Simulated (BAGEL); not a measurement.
# HF/3-21G (density fitting with cc-pvqz-jkfit) run of C2H3FO (acetyl fluoride)

Aim: the energy change on altering one bond length of C2H3FO (acetyl fluoride) at HF/3-21G (density fitting with cc-pvqz-jkfit), from 2 runs. 

The calculation is run with BAGEL 1.2.2.

**What was measured.**

NIST CCCBDB quotes, for the gas: dipole moment 2.96 D.

How close the calculation comes is told below.

**1. Starting point**

C2H3FO has 7 atoms, charge 0, and is taken as a singlet. SMILES: `CC(=O)F`. The shape is that of a PBE0-D4/def2-TZVP optimisation.

Bond lengths: C1–C2 1.488 Å, C2–O3 1.179 Å, C2–F4 1.351 Å, C1–H5 1.087 Å, C1–H6 1.092 Å, C1–H7 1.092 Å. Angles: C1–C2–O3 129.2°, C1–C2–F4 110.5°, O3–C2–F4 120.2°, C2–C1–H5 109.9°, C2–C1–H6 109.4°, C2–C1–H7 109.4°, H5–C1–H6 110.4°, H5–C1–H7 110.4°, H6–C1–H7 107.3°.

**2. A single-point energy at HF/3-21G (density fitting with cc-pvqz-jkfit)**

Contents of input.json:

```json
{ "bagel" : [

{
  "title" : "molecule",
  "basis" : "3-21g",
  "df_basis" : "cc-pvqz-jkfit",
  "angstrom" : true,
  "geometry" : [
    { "atom" : "C", "xyz" : [       0.485310,       0.015050,       0.443640 ] },
    { "atom" : "C", "xyz" : [      -0.694890,      -0.034350,      -0.460580 ] },
    { "atom" : "O", "xyz" : [      -1.835410,      -0.165690,      -0.191770 ] },
    { "atom" : "F", "xyz" : [      -0.310690,       0.097630,      -1.749400 ] },
    { "atom" : "H", "xyz" : [       0.165320,      -0.091900,       1.476660 ] },
    { "atom" : "H", "xyz" : [       1.180650,      -0.783140,       0.176830 ] },
    { "atom" : "H", "xyz" : [       1.009710,       0.962410,       0.304610 ] }
  ]
},

{
  "title" : "hf"
},

{
  "title" : "print",
  "file" : "orbitals.molden",
  "orbitals" : true
}

]}
```

Launch:

```
BAGEL_NUM_THREADS=1 BAGEL input.json > input.out
```

What it wrote:

```text
* using 1 threads per process

  ===============================================================
  ===============================================================

  *** Geometry ***

  { "atom" : "C", "xyz" : [      0.917103,      0.028440,      0.838358 ] },
  { "atom" : "C", "xyz" : [     -1.313152,     -0.064912,     -0.870370 ] },
  { "atom" : "O", "xyz" : [     -3.468422,     -0.313109,     -0.362393 ] },
  { "atom" : "F", "xyz" : [     -0.587119,      0.184494,     -3.305887 ] },
  { "atom" : "H", "xyz" : [      0.312410,     -0.173666,      2.790483 ] },
  { "atom" : "H", "xyz" : [      2.231105,     -1.479920,      0.334160 ] },
  { "atom" : "H", "xyz" : [      1.908075,      1.818691,      0.575629 ] },

  Number of auxiliary basis functions:      577

  Since a DF basis is specified, we compute 2- and 3-index integrals:
    o Being stored without compression. Storage requirement is 0.008 GB

  Number of basis functions:       42
  Number of electrons      :       32

    * METHOD: MOLECULE                             0.18

  *** RHF ***

  === Nuclear Repulsion ===
   119.2333009203

      * DIIS with orbital gradients will be used.

  === RHF iteration (3-21g) ===
      0       -250.22658440          0.03596745           0.02
      1       -250.33178916          0.02597005           0.02
      2       -250.40391139          0.00280839           0.02
      3       -250.40566060          0.00150871           0.02
      4       -250.40614364          0.00043513           0.02
      5       -250.40624462          0.00017953           0.02
      6       -250.40625672          0.00006529           0.02
      7       -250.40625839          0.00001227           0.02
      8       -250.40625842          0.00000604           0.02
      9       -250.40625842          0.00000199           0.02
     10       -250.40625842          0.00000068           0.03
     11       -250.40625842          0.00000019           0.02
     12       -250.40625842          0.00000007           0.02
     13       -250.40625842          0.00000003           0.02
     14       -250.40625842          0.00000001           0.02
    * SCF iteration converged.

    * Permanent dipole moment:
           (   -1.118527,    -0.063872,    -0.623543) a.u.

    * METHOD: HF                                   0.34

    * METHOD: PRINT                                0.00

  ===============================================================
```

Run time: 0.86 s. Hardware: 1 thread of Intel Xeon 6975P-C (Granite Rapids), shared host; peak memory 0.08 GiB.

**3. The distorted shape, same level**

Contents of input.json:

```json
{ "bagel" : [

{
  "title" : "molecule",
  "basis" : "3-21g",
  "df_basis" : "cc-pvqz-jkfit",
  "angstrom" : "true",
  "geometry" : [
    { "atom" : "C", "xyz" : [       0.276708,       0.254507,       0.523683 ] },
    { "atom" : "C", "xyz" : [      -0.903492,       0.205107,      -0.380537 ] },
    { "atom" : "O", "xyz" : [      -2.044012,       0.073767,      -0.111727 ] },
    { "atom" : "F", "xyz" : [      -0.519292,       0.337087,      -1.669357 ] },
    { "atom" : "H", "xyz" : [      -0.043282,       0.147557,       1.556703 ] },
    { "atom" : "H", "xyz" : [       1.180650,      -0.783140,       0.176830 ] },
    { "atom" : "H", "xyz" : [       0.801108,       1.201867,       0.384653 ] }
  ]
},

{
  "title" : "hf"
},

{
  "title" : "print",
  "file" : "orbitals.molden",
  "orbitals" : "true"
}

]}
```

Launch:

```
BAGEL_NUM_THREADS=1 BAGEL input.json > input.out
```

What it wrote:

```text
* using 1 threads per process

  ===============================================================
  ===============================================================

  *** Geometry ***

  { "atom" : "C", "xyz" : [      0.522902,      0.480949,      0.989617 ] },
  { "atom" : "C", "xyz" : [     -1.707352,      0.387596,     -0.719111 ] },
  { "atom" : "O", "xyz" : [     -3.862623,      0.139399,     -0.211133 ] },
  { "atom" : "F", "xyz" : [     -0.981320,      0.637002,     -3.154628 ] },
  { "atom" : "H", "xyz" : [     -0.081791,      0.278842,      2.941742 ] },
  { "atom" : "H", "xyz" : [      2.231105,     -1.479920,      0.334160 ] },
  { "atom" : "H", "xyz" : [      1.513875,      2.271199,      0.726889 ] },

  Number of auxiliary basis functions:      577

  Since a DF basis is specified, we compute 2- and 3-index integrals:
    o Being stored without compression. Storage requirement is 0.008 GB

  Number of basis functions:       42
  Number of electrons      :       32

    * METHOD: MOLECULE                             0.17

  *** RHF ***

  === Nuclear Repulsion ===
   118.1137407725

      * DIIS with orbital gradients will be used.

  === RHF iteration (3-21g) ===
      0       -250.18369137          0.03569833           0.02
      1       -250.28842492          0.02605733           0.02
      2       -250.36114559          0.00288030           0.02
      3       -250.36299898          0.00155302           0.02
      4       -250.36350956          0.00042675           0.02
      5       -250.36360828          0.00018099           0.02
      6       -250.36361999          0.00007058           0.02
      7       -250.36362193          0.00001156           0.02
      8       -250.36362196          0.00000469           0.02
      9       -250.36362196          0.00000215           0.02
     10       -250.36362196          0.00000057           0.02
     11       -250.36362196          0.00000021           0.02
     12       -250.36362196          0.00000008           0.02
     13       -250.36362196          0.00000003           0.02
     14       -250.36362196          0.00000001           0.02
     15       -250.36362196          0.00000001           0.02
    * SCF iteration converged.

    * Permanent dipole moment:
           (   -1.091587,    -0.093586,    -0.633024) a.u.

    * METHOD: HF                                   0.33

    * METHOD: PRINT                                0.00

  ===============================================================
```

Wall time 0.82 s (1 thread of Intel Xeon 6975P-C (Granite Rapids), shared host); peak memory 0.08 GiB.

**4. What came out**

Level: HF/3-21G (density fitting with cc-pvqz-jkfit).

```
                                                         quantity          value
                                        first shape: total energy  -250.40626 Eh
                                       first shape: dipole moment         3.26 D
                                         first shape: HOMO energy      -13.02 eV
                                         first shape: LUMO energy        4.42 eV
                                       first shape: HOMO–LUMO gap       17.44 eV
                                    distorted shape: total energy  -250.36362 Eh
                                   distorted shape: dipole moment         3.22 D
                                     distorted shape: HOMO energy      -12.92 eV
                                     distorted shape: LUMO energy        3.61 eV
                                   distorted shape: HOMO–LUMO gap       16.54 eV
energy change with the C1–H6 bond stretched from 1.092 to 1.419 Å       1.160 eV
```

**Reading.** With the C1–H6 bond stretched from 1.092 to 1.419 Å the energy rises by 1.16 eV (27 kcal/mol). The first shape isn't relaxed at this level, so the change isn't measured from a minimum. Experiment gives 2.96 D for the dipole moment (NIST CCCBDB), so the computed value is 0.30 D (10 %) too high.
